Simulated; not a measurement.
# Si2H6 (singlet): PBE0, B3LYP, wB97X-V over a scan of the distance Si1–H5 along a hydrogen transfer, cc-pVDZ, part 2 of 3

Gaussian basis; cc-pVDZ, all electrons in the functionals. Earlier steps stand in the parts before.

## (10) PBE0, 2.359 Å

The input, in.yaml:

```yaml
crystal:
  periodic: [false, false, false]
  atoms:
    - {symbol: Si, position_ang: [-1.871956, 0.028327, 0.000001]}
    - {symbol: H, position_ang: [-2.366828, 1.428035, 0.000001]}
    - {symbol: H, position_ang: [-2.366827, -0.671527, 1.212184]}
    - {symbol: H, position_ang: [-2.366828, -0.671527, -1.212182]}
    - {symbol: H, position_ang: [0.487044, 0.028327, 0.000000]}
    - {symbol: Si, position_ang: [1.927044, 0.028327, -0.000001]}
    - {symbol: H, position_ang: [2.539225, -0.845957, 1.090012]}
    - {symbol: H, position_ang: [2.539224, -0.845957, -1.090013]}
basis:
  gaussian: {orbitals: cc-pVDZ}
magnetization: {spin_polarized: true, initial_magnetization: 0}
hamiltonian: {xc: {name: PBE0}}
output: {orbitals: {seedname: orbitals}}
```

Launch:

```sh
> dft run in.yaml --threads 1 --pin off --events-out ev --progress --plain --max-ram 2393MiB
```

What it wrote, cut to the lines that bear on the results:

```text
Functional definition: PBE0
  name "PBE0"
  cite "Adamo & Barone, J. Chem. Phys. 110, 6158 (1999) doi:10.1063/1.478522"
  cite "Perdew, Burke & Ernzerhof, Phys. Rev. Lett. 77, 3865 (1996) doi:10.1103/PhysRevLett.77.3865"
  parent pbe
[...]
622 factors; integrals over basis functions are off by at most 1.3e-3 eV
[...]
mean field -15842.07659540 eV, -582.1855767358 hartree, gradient 1.4e-5 eV, S^2 0.846712; 3 other end points of the search recorded, 0 dependent functions left out
reference -15842.07662721 eV, -582.1855779048 hartree; 17, 17 occupied and 49, 49 virtual orbitals, 622 factors
Total energy: -15842.07662721 eV, -582.1855779048 hartree
```

Wall time 8 s (1 thread of Arm Neoverse V1, shared host).

From the report: ⟨S²⟩ of the determinant 0.847 (pure singlet: 0.00). The determinant is far from a pure spin state, so its energy mixes those of several spin states (harmless only where they are near-degenerate, as at dissociation).

From 1.485 Å: +0.880 eV.

## (11) B3LYP, 1.381 Å

The input, in.yaml:

```yaml
crystal:
  periodic: [false, false, false]
  atoms:
    - {symbol: Si, position_ang: [-1.856112, 0.028327, 0.000001]}
    - {symbol: H, position_ang: [-2.350984, 1.428035, 0.000001]}
    - {symbol: H, position_ang: [-2.350983, -0.671527, 1.212184]}
    - {symbol: H, position_ang: [-2.350984, -0.671527, -1.212182]}
    - {symbol: H, position_ang: [-0.475112, 0.028327, 0.000000]}
    - {symbol: Si, position_ang: [1.942888, 0.028327, -0.000001]}
    - {symbol: H, position_ang: [2.555068, -0.845957, 1.090012]}
    - {symbol: H, position_ang: [2.555068, -0.845957, -1.090013]}
basis:
  gaussian: {orbitals: cc-pVDZ}
magnetization: {spin_polarized: true, initial_magnetization: 0}
hamiltonian: {xc: {name: B3LYP}}
```

The command is unchanged.

What it wrote, cut to the lines that bear on the results:

```text
Functional definition: B3LYP
  name "B3LYP"
  cite "Stephens, Devlin, Chabalowski & Frisch, J. Phys. Chem. 98, 11623 (1994) doi:10.1021/j100096a001"
  cite "Becke, Phys. Rev. A 38, 3098 (1988) doi:10.1103/PhysRevA.38.3098"
  cite "Lee, Yang & Parr, Phys. Rev. B 37, 785 (1988) doi:10.1103/PhysRevB.37.785"
  cite "Vosko, Wilk & Nusair, Can. J. Phys. 58, 1200 (1980) doi:10.1139/p80-159"
[...]
624 factors; integrals over basis functions are off by at most 1.3e-3 eV
[...]
mean field -15851.15164072 eV, -582.5190785002 hartree, gradient 9.6e-6 eV, S^2 0.000000; 1 other end points of the search recorded, 0 dependent functions left out
reference -15851.15192807 eV, -582.5190890599 hartree; 17, 17 occupied and 49, 49 virtual orbitals, 624 factors
Total energy: -15851.15192807 eV, -582.5190890599 hartree
```

Run time: 3.2 s. Hardware: 1 thread of Arm Neoverse V1, shared host.

From the report: ⟨S²⟩ of the determinant 0.000 (pure singlet: 0.00).

## (12) B3LYP, 1.485 Å

The input, in.yaml:

```yaml
crystal:
  periodic: [false, false, false]
  atoms:
    - {symbol: Si, position_ang: [-1.857791, 0.028327, 0.000001]}
    - {symbol: H, position_ang: [-2.352663, 1.428035, 0.000001]}
    - {symbol: H, position_ang: [-2.352662, -0.671527, 1.212184]}
    - {symbol: H, position_ang: [-2.352663, -0.671527, -1.212182]}
    - {symbol: H, position_ang: [-0.373176, 0.028327, 0.000000]}
    - {symbol: Si, position_ang: [1.941209, 0.028327, -0.000001]}
    - {symbol: H, position_ang: [2.553390, -0.845957, 1.090012]}
    - {symbol: H, position_ang: [2.553389, -0.845957, -1.090013]}
basis:
  gaussian: {orbitals: cc-pVDZ}
magnetization: {spin_polarized: true, initial_magnetization: 0}
hamiltonian: {xc: {name: B3LYP}}
```

Same command.

What it wrote, cut to the lines that bear on the results:

```text
Functional definition: B3LYP
  name "B3LYP"
  cite "Stephens, Devlin, Chabalowski & Frisch, J. Phys. Chem. 98, 11623 (1994) doi:10.1021/j100096a001"
  cite "Becke, Phys. Rev. A 38, 3098 (1988) doi:10.1103/PhysRevA.38.3098"
  cite "Lee, Yang & Parr, Phys. Rev. B 37, 785 (1988) doi:10.1103/PhysRevB.37.785"
  cite "Vosko, Wilk & Nusair, Can. J. Phys. 58, 1200 (1980) doi:10.1139/p80-159"
[...]
624 factors; integrals over basis functions are off by at most 1.2e-3 eV
[...]
mean field -15851.29984243 eV, -582.5245248125 hartree, gradient 6.7e-6 eV, S^2 0.000000; 1 other end points of the search recorded, 0 dependent functions left out
reference -15851.30012925 eV, -582.5245353529 hartree; 17, 17 occupied and 49, 49 virtual orbitals, 624 factors
Total energy: -15851.30012925 eV, -582.5245353529 hartree
```

Run time: 3.7 s. Hardware: 1 thread of Arm Neoverse V1, shared host.

From the report: ⟨S²⟩ of the determinant 0.000 (pure singlet: 0.00).

## (13) B3LYP, 1.610 Å

The input, in.yaml:

```yaml
crystal:
  periodic: [false, false, false]
  atoms:
    - {symbol: Si, position_ang: [-1.859822, 0.028327, 0.000001]}
    - {symbol: H, position_ang: [-2.354694, 1.428035, 0.000001]}
    - {symbol: H, position_ang: [-2.354693, -0.671527, 1.212184]}
    - {symbol: H, position_ang: [-2.354694, -0.671527, -1.212182]}
    - {symbol: H, position_ang: [-0.249822, 0.028327, 0.000000]}
    - {symbol: Si, position_ang: [1.939178, 0.028327, -0.000001]}
    - {symbol: H, position_ang: [2.551358, -0.845957, 1.090012]}
    - {symbol: H, position_ang: [2.551358, -0.845957, -1.090013]}
basis:
  gaussian: {orbitals: cc-pVDZ}
magnetization: {spin_polarized: true, initial_magnetization: 0}
hamiltonian: {xc: {name: B3LYP}}
```

Same command.

What it wrote, cut to the lines that bear on the results:

```text
Functional definition: B3LYP
  name "B3LYP"
  cite "Stephens, Devlin, Chabalowski & Frisch, J. Phys. Chem. 98, 11623 (1994) doi:10.1021/j100096a001"
  cite "Becke, Phys. Rev. A 38, 3098 (1988) doi:10.1103/PhysRevA.38.3098"
  cite "Lee, Yang & Parr, Phys. Rev. B 37, 785 (1988) doi:10.1103/PhysRevB.37.785"
  cite "Vosko, Wilk & Nusair, Can. J. Phys. 58, 1200 (1980) doi:10.1139/p80-159"
[...]
624 factors; integrals over basis functions are off by at most 1.4e-3 eV
[...]
mean field -15851.24623208 eV, -582.5225546683 hartree, gradient 8.0e-6 eV, S^2 0.000000; 1 other end points of the search recorded, 0 dependent functions left out
reference -15851.24651832 eV, -582.5225651874 hartree; 17, 17 occupied and 49, 49 virtual orbitals, 624 factors
Total energy: -15851.24651832 eV, -582.5225651874 hartree
```

It took 3.7 s on 1 thread of Arm Neoverse V1, shared host.

From the report: ⟨S²⟩ of the determinant 0.000 (pure singlet: 0.00).

From 1.485 Å: +0.054 eV.

## (14) B3LYP, 1.734 Å

The input, in.yaml:

```yaml
crystal:
  periodic: [false, false, false]
  atoms:
    - {symbol: Si, position_ang: [-1.861831, 0.028327, 0.000001]}
    - {symbol: H, position_ang: [-2.356703, 1.428035, 0.000001]}
    - {symbol: H, position_ang: [-2.356702, -0.671527, 1.212184]}
    - {symbol: H, position_ang: [-2.356703, -0.671527, -1.212182]}
    - {symbol: H, position_ang: [-0.127831, 0.028327, 0.000000]}
    - {symbol: Si, position_ang: [1.937169, 0.028327, -0.000001]}
    - {symbol: H, position_ang: [2.549350, -0.845957, 1.090012]}
    - {symbol: H, position_ang: [2.549349, -0.845957, -1.090013]}
basis:
  gaussian: {orbitals: cc-pVDZ}
magnetization: {spin_polarized: true, initial_magnetization: 0}
hamiltonian: {xc: {name: B3LYP}}
```

Launched as before.

What it wrote, cut to the lines that bear on the results:

```text
Functional definition: B3LYP
  name "B3LYP"
  cite "Stephens, Devlin, Chabalowski & Frisch, J. Phys. Chem. 98, 11623 (1994) doi:10.1021/j100096a001"
  cite "Becke, Phys. Rev. A 38, 3098 (1988) doi:10.1103/PhysRevA.38.3098"
  cite "Lee, Yang & Parr, Phys. Rev. B 37, 785 (1988) doi:10.1103/PhysRevB.37.785"
  cite "Vosko, Wilk & Nusair, Can. J. Phys. 58, 1200 (1980) doi:10.1139/p80-159"
[...]
624 factors; integrals over basis functions are off by at most 1.6e-3 eV
[...]
mean field -15851.06743117 eV, -582.5159838562 hartree, gradient 8.3e-6 eV, S^2 0.000000; 1 other end points of the search recorded, 0 dependent functions left out
reference -15851.06771695 eV, -582.5159943583 hartree; 17, 17 occupied and 49, 49 virtual orbitals, 624 factors
Total energy: -15851.06771695 eV, -582.5159943583 hartree
```

Wall time 3.7 s (1 thread of Arm Neoverse V1, shared host).

From the report: ⟨S²⟩ of the determinant 0.000 (pure singlet: 0.00).

From 1.485 Å: +0.232 eV.

## (15) B3LYP, 1.859 Å

The input, in.yaml:

```yaml
crystal:
  periodic: [false, false, false]
  atoms:
    - {symbol: Si, position_ang: [-1.863856, 0.028327, 0.000001]}
    - {symbol: H, position_ang: [-2.358728, 1.428035, 0.000001]}
    - {symbol: H, position_ang: [-2.358727, -0.671527, 1.212184]}
    - {symbol: H, position_ang: [-2.358728, -0.671527, -1.212182]}
    - {symbol: H, position_ang: [-0.004856, 0.028327, 0.000000]}
    - {symbol: Si, position_ang: [1.935144, 0.028327, -0.000001]}
    - {symbol: H, position_ang: [2.547325, -0.845957, 1.090012]}
    - {symbol: H, position_ang: [2.547324, -0.845957, -1.090013]}
basis:
  gaussian: {orbitals: cc-pVDZ}
magnetization: {spin_polarized: true, initial_magnetization: 0}
hamiltonian: {xc: {name: B3LYP}}
```

Same command.

What it wrote, cut to the lines that bear on the results:

```text
Functional definition: B3LYP
  name "B3LYP"
  cite "Stephens, Devlin, Chabalowski & Frisch, J. Phys. Chem. 98, 11623 (1994) doi:10.1021/j100096a001"
  cite "Becke, Phys. Rev. A 38, 3098 (1988) doi:10.1103/PhysRevA.38.3098"
  cite "Lee, Yang & Parr, Phys. Rev. B 37, 785 (1988) doi:10.1103/PhysRevB.37.785"
  cite "Vosko, Wilk & Nusair, Can. J. Phys. 58, 1200 (1980) doi:10.1139/p80-159"
[...]
626 factors; integrals over basis functions are off by at most 1.6e-3 eV
[...]
mean field -15850.85077609 eV, -582.5080219288 hartree, gradient 2.0e-6 eV, S^2 0.000000; 1 other end points of the search recorded, 0 dependent functions left out
reference -15850.85106149 eV, -582.5080324172 hartree; 17, 17 occupied and 49, 49 virtual orbitals, 626 factors
Total energy: -15850.85106149 eV, -582.5080324172 hartree
```

It took 3.9 s on 1 thread of Arm Neoverse V1, shared host.

From the report: ⟨S²⟩ of the determinant 0.000 (pure singlet: 0.00).

From 1.485 Å: +0.449 eV.

## (16) B3LYP, 1.984 Å

The input, in.yaml:

```yaml
crystal:
  periodic: [false, false, false]
  atoms:
    - {symbol: Si, position_ang: [-1.865881, 0.028327, 0.000001]}
    - {symbol: H, position_ang: [-2.360753, 1.428035, 0.000001]}
    - {symbol: H, position_ang: [-2.360752, -0.671527, 1.212184]}
    - {symbol: H, position_ang: [-2.360753, -0.671527, -1.212182]}
    - {symbol: H, position_ang: [0.118119, 0.028327, 0.000000]}
    - {symbol: Si, position_ang: [1.933119, 0.028327, -0.000001]}
    - {symbol: H, position_ang: [2.545300, -0.845957, 1.090012]}
    - {symbol: H, position_ang: [2.545299, -0.845957, -1.090013]}
basis:
  gaussian: {orbitals: cc-pVDZ}
magnetization: {spin_polarized: true, initial_magnetization: 0}
hamiltonian: {xc: {name: B3LYP}}
```

Same command.

What it wrote, cut to the lines that bear on the results:

```text
Functional definition: B3LYP
  name "B3LYP"
  cite "Stephens, Devlin, Chabalowski & Frisch, J. Phys. Chem. 98, 11623 (1994) doi:10.1021/j100096a001"
  cite "Becke, Phys. Rev. A 38, 3098 (1988) doi:10.1103/PhysRevA.38.3098"
  cite "Lee, Yang & Parr, Phys. Rev. B 37, 785 (1988) doi:10.1103/PhysRevB.37.785"
  cite "Vosko, Wilk & Nusair, Can. J. Phys. 58, 1200 (1980) doi:10.1139/p80-159"
[...]
626 factors; integrals over basis functions are off by at most 1.5e-3 eV
[...]
mean field -15850.64885184 eV, -582.5006013495 hartree, gradient 5.0e-6 eV, S^2 0.031309; 3 other end points of the search recorded, 0 dependent functions left out
reference -15850.64913697 eV, -582.5006118278 hartree; 17, 17 occupied and 49, 49 virtual orbitals, 626 factors
Total energy: -15850.64913697 eV, -582.5006118278 hartree
```

Run time: 9 s. Hardware: 1 thread of Arm Neoverse V1, shared host.

From the report: ⟨S²⟩ of the determinant 0.031 (pure singlet: 0.00).

From 1.485 Å: +0.651 eV.

## (17) B3LYP, 2.109 Å

The input, in.yaml:

```yaml
crystal:
  periodic: [false, false, false]
  atoms:
    - {symbol: Si, position_ang: [-1.867906, 0.028327, 0.000001]}
    - {symbol: H, position_ang: [-2.362778, 1.428035, 0.000001]}
    - {symbol: H, position_ang: [-2.362777, -0.671527, 1.212184]}
    - {symbol: H, position_ang: [-2.362778, -0.671527, -1.212182]}
    - {symbol: H, position_ang: [0.241094, 0.028327, 0.000000]}
    - {symbol: Si, position_ang: [1.931094, 0.028327, -0.000001]}
    - {symbol: H, position_ang: [2.543275, -0.845957, 1.090012]}
    - {symbol: H, position_ang: [2.543274, -0.845957, -1.090013]}
basis:
  gaussian: {orbitals: cc-pVDZ}
magnetization: {spin_polarized: true, initial_magnetization: 0}
hamiltonian: {xc: {name: B3LYP}}
```

Launched as before.

What it wrote, cut to the lines that bear on the results:

```text
Functional definition: B3LYP
  name "B3LYP"
  cite "Stephens, Devlin, Chabalowski & Frisch, J. Phys. Chem. 98, 11623 (1994) doi:10.1021/j100096a001"
  cite "Becke, Phys. Rev. A 38, 3098 (1988) doi:10.1103/PhysRevA.38.3098"
  cite "Lee, Yang & Parr, Phys. Rev. B 37, 785 (1988) doi:10.1103/PhysRevB.37.785"
  cite "Vosko, Wilk & Nusair, Can. J. Phys. 58, 1200 (1980) doi:10.1139/p80-159"
[...]
623 factors; integrals over basis functions are off by at most 1.4e-3 eV
[...]
mean field -15850.51315340 eV, -582.4956145237 hartree, gradient 2.9e-5 eV, S^2 0.369704; 3 other end points of the search recorded, 0 dependent functions left out
reference -15850.51343902 eV, -582.4956250203 hartree; 17, 17 occupied and 49, 49 virtual orbitals, 623 factors
Total energy: -15850.51343902 eV, -582.4956250203 hartree
```

Wall time 5.5 s (1 thread of Arm Neoverse V1, shared host).

From the report: ⟨S²⟩ of the determinant 0.370 (pure singlet: 0.00).

From 1.485 Å: +0.787 eV.

## (18) B3LYP, 2.234 Å

The input, in.yaml:

```yaml
crystal:
  periodic: [false, false, false]
  atoms:
    - {symbol: Si, position_ang: [-1.869931, 0.028327, 0.000001]}
    - {symbol: H, position_ang: [-2.364803, 1.428035, 0.000001]}
    - {symbol: H, position_ang: [-2.364802, -0.671527, 1.212184]}
    - {symbol: H, position_ang: [-2.364803, -0.671527, -1.212182]}
    - {symbol: H, position_ang: [0.364069, 0.028327, 0.000000]}
    - {symbol: Si, position_ang: [1.929069, 0.028327, -0.000001]}
    - {symbol: H, position_ang: [2.541250, -0.845957, 1.090012]}
    - {symbol: H, position_ang: [2.541249, -0.845957, -1.090013]}
basis:
  gaussian: {orbitals: cc-pVDZ}
magnetization: {spin_polarized: true, initial_magnetization: 0}
hamiltonian: {xc: {name: B3LYP}}
```

Launched as before.

What it wrote, cut to the lines that bear on the results:

```text
Functional definition: B3LYP
  name "B3LYP"
  cite "Stephens, Devlin, Chabalowski & Frisch, J. Phys. Chem. 98, 11623 (1994) doi:10.1021/j100096a001"
  cite "Becke, Phys. Rev. A 38, 3098 (1988) doi:10.1103/PhysRevA.38.3098"
  cite "Lee, Yang & Parr, Phys. Rev. B 37, 785 (1988) doi:10.1103/PhysRevB.37.785"
  cite "Vosko, Wilk & Nusair, Can. J. Phys. 58, 1200 (1980) doi:10.1139/p80-159"
[...]
623 factors; integrals over basis functions are off by at most 1.2e-3 eV
[...]
mean field -15850.43206935 eV, -582.4926347397 hartree, gradient 1.1e-5 eV, S^2 0.620450; 5 other end points of the search recorded, 0 dependent functions left out
reference -15850.43235576 eV, -582.4926452654 hartree; 17, 17 occupied and 49, 49 virtual orbitals, 623 factors
Total energy: -15850.43235576 eV, -582.4926452654 hartree
```

Run time: 9 s. Hardware: 1 thread of Arm Neoverse V1, shared host.

From the report: ⟨S²⟩ of the determinant 0.620 (pure singlet: 0.00). The determinant is far from a pure spin state, so its energy mixes those of several spin states (harmless only where they are near-degenerate, as at dissociation).

From 1.485 Å: +0.868 eV.

## (19) B3LYP, 2.359 Å

The input, in.yaml:

```yaml
crystal:
  periodic: [false, false, false]
  atoms:
    - {symbol: Si, position_ang: [-1.871956, 0.028327, 0.000001]}
    - {symbol: H, position_ang: [-2.366828, 1.428035, 0.000001]}
    - {symbol: H, position_ang: [-2.366827, -0.671527, 1.212184]}
    - {symbol: H, position_ang: [-2.366828, -0.671527, -1.212182]}
    - {symbol: H, position_ang: [0.487044, 0.028327, 0.000000]}
    - {symbol: Si, position_ang: [1.927044, 0.028327, -0.000001]}
    - {symbol: H, position_ang: [2.539225, -0.845957, 1.090012]}
    - {symbol: H, position_ang: [2.539224, -0.845957, -1.090013]}
basis:
  gaussian: {orbitals: cc-pVDZ}
magnetization: {spin_polarized: true, initial_magnetization: 0}
hamiltonian: {xc: {name: B3LYP}}
```

Launched as before.

What it wrote, cut to the lines that bear on the results:

```text
Functional definition: B3LYP
  name "B3LYP"
  cite "Stephens, Devlin, Chabalowski & Frisch, J. Phys. Chem. 98, 11623 (1994) doi:10.1021/j100096a001"
  cite "Becke, Phys. Rev. A 38, 3098 (1988) doi:10.1103/PhysRevA.38.3098"
  cite "Lee, Yang & Parr, Phys. Rev. B 37, 785 (1988) doi:10.1103/PhysRevB.37.785"
  cite "Vosko, Wilk & Nusair, Can. J. Phys. 58, 1200 (1980) doi:10.1139/p80-159"
[...]
622 factors; integrals over basis functions are off by at most 1.3e-3 eV
[...]
mean field -15850.27886752 eV, -582.4870046764 hartree, gradient 1.7e-5 eV, S^2 0.776341; 3 other end points of the search recorded, 0 dependent functions left out
reference -15850.27915425 eV, -582.4870152137 hartree; 17, 17 occupied and 49, 49 virtual orbitals, 622 factors
Total energy: -15850.27915425 eV, -582.4870152137 hartree
```

Run time: 8 s. Hardware: 1 thread of Arm Neoverse V1, shared host.

From the report: ⟨S²⟩ of the determinant 0.776 (pure singlet: 0.00). The determinant is far from a pure spin state, so its energy mixes those of several spin states (harmless only where they are near-degenerate, as at dissociation).

From 1.485 Å: +1.021 eV.

## (20) wB97X-V, 1.381 Å

The input, in.yaml:

```yaml
crystal:
  periodic: [false, false, false]
  atoms:
    - {symbol: Si, position_ang: [-1.856112, 0.028327, 0.000001]}
    - {symbol: H, position_ang: [-2.350984, 1.428035, 0.000001]}
    - {symbol: H, position_ang: [-2.350983, -0.671527, 1.212184]}
    - {symbol: H, position_ang: [-2.350984, -0.671527, -1.212182]}
    - {symbol: H, position_ang: [-0.475112, 0.028327, 0.000000]}
    - {symbol: Si, position_ang: [1.942888, 0.028327, -0.000001]}
    - {symbol: H, position_ang: [2.555068, -0.845957, 1.090012]}
    - {symbol: H, position_ang: [2.555068, -0.845957, -1.090013]}
basis:
  gaussian: {orbitals: cc-pVDZ}
magnetization: {spin_polarized: true, initial_magnetization: 0}
hamiltonian: {xc: {name: wB97X-V}}
```

Launched as before.

What it wrote, cut to the lines that bear on the results:

```text
Functional definition: wB97X-V
  name "wB97X-V"
  cite "Mardirossian & Head-Gordon, Phys. Chem. Chem. Phys. 16, 9904 (2014) doi:10.1039/C3CP54374A"
  cite "Becke, J. Chem. Phys. 107, 8554 (1997) doi:10.1063/1.475007"
  cite "Vydrov & Van Voorhis, J. Chem. Phys. 133, 244103 (2010) doi:10.1063/1.3521275"
[...]
      + integral(e_c_pw_opposite_spin*poly(b97_u_opposite, cos0, cos1)) + vv10(b, c)
624 factors; integrals over basis functions are off by at most 1.3e-3 eV
246 factors; integrals over basis functions are off by at most 9.4e-6 eV
[...]
mean field -15847.11150163 eV, -582.3706061269 hartree, gradient 1.2e-5 eV, S^2 0.000000; 1 other end points of the search recorded, 0 dependent functions left out
reference -15847.11149972 eV, -582.3706060566 hartree; 17, 17 occupied and 49, 49 virtual orbitals, 624 factors
Total energy: -15847.11149972 eV, -582.3706060566 hartree
```

Wall time 16 s (1 thread of Arm Neoverse V1, shared host).

From the report: ⟨S²⟩ of the determinant 0.000 (pure singlet: 0.00).

## (21) wB97X-V, 1.485 Å

The input, in.yaml:

```yaml
crystal:
  periodic: [false, false, false]
  atoms:
    - {symbol: Si, position_ang: [-1.857791, 0.028327, 0.000001]}
    - {symbol: H, position_ang: [-2.352663, 1.428035, 0.000001]}
    - {symbol: H, position_ang: [-2.352662, -0.671527, 1.212184]}
    - {symbol: H, position_ang: [-2.352663, -0.671527, -1.212182]}
    - {symbol: H, position_ang: [-0.373176, 0.028327, 0.000000]}
    - {symbol: Si, position_ang: [1.941209, 0.028327, -0.000001]}
    - {symbol: H, position_ang: [2.553390, -0.845957, 1.090012]}
    - {symbol: H, position_ang: [2.553389, -0.845957, -1.090013]}
basis:
  gaussian: {orbitals: cc-pVDZ}
magnetization: {spin_polarized: true, initial_magnetization: 0}
hamiltonian: {xc: {name: wB97X-V}}
```

Launched as before.

What it wrote, cut to the lines that bear on the results:

```text
Functional definition: wB97X-V
  name "wB97X-V"
  cite "Mardirossian & Head-Gordon, Phys. Chem. Chem. Phys. 16, 9904 (2014) doi:10.1039/C3CP54374A"
  cite "Becke, J. Chem. Phys. 107, 8554 (1997) doi:10.1063/1.475007"
  cite "Vydrov & Van Voorhis, J. Chem. Phys. 133, 244103 (2010) doi:10.1063/1.3521275"
[...]
      + integral(e_c_pw_opposite_spin*poly(b97_u_opposite, cos0, cos1)) + vv10(b, c)
624 factors; integrals over basis functions are off by at most 1.2e-3 eV
246 factors; integrals over basis functions are off by at most 1.1e-5 eV
[...]
mean field -15847.24918011 eV, -582.3756657179 hartree, gradient 1.6e-5 eV, S^2 0.000000; 1 other end points of the search recorded, 0 dependent functions left out
reference -15847.24917820 eV, -582.3756656476 hartree; 17, 17 occupied and 49, 49 virtual orbitals, 624 factors
Total energy: -15847.24917820 eV, -582.3756656476 hartree
```

Run time: 16 s. Hardware: 1 thread of Arm Neoverse V1, shared host.

From the report: ⟨S²⟩ of the determinant 0.000 (pure singlet: 0.00).

(Continued in part 3 of 3.)
